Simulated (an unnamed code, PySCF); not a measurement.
# Zinc-blende GaAs: properties by level of theory

Reference values: lattice constant a 5.64 Å (measured, static lattice: zero-point anharmonic expansion removed; as tabulated in Mejia-Rodriguez and Trickey (2018), arXiv:1807.09216); bulk modulus 76.7 GPa (measured, 0 K value with the zero-point phonon effect removed; as tabulated in Mejia-Rodriguez and Trickey (2018), arXiv:1807.09216).

| level (code) | equilibrium lattice constant a (Å) | bulk modulus B0 (GPa) |
|---|---|---|
| PBE (unnamed code) | 5.745 | 60.3 |
| Hartree–Fock (unnamed code) | 5.755 | 79.5 |
| MP2 (PySCF) | … | 75.6 |

Task: What belongs in the gaps?

Result: 
- MP2 (PySCF), equilibrium lattice constant a (Å): 5.698

Differences from the static-lattice reference values (MP2 was run with pseudopotentials and with Ga 3d left out of the correlation, so its differences are not those of the level alone):

```
level         lattice constant a (%)  bulk modulus (%)
------------  ----------------------  ----------------
PBE                            +1.86               -21
Hartree–Fock                   +2.04              +3.7
MP2                            +1.03              -1.4
```

Nearest: lattice constant a, MP2; bulk modulus, MP2 or Hartree–Fock.

The unnamed code's density-functional and Hartree–Fock values are scalar-relativistic unless marked +SOC, with PAW data made under PBE.

Differences are worked out from the printed values.

The unnamed code is a quantum-chemistry and plane-wave program.
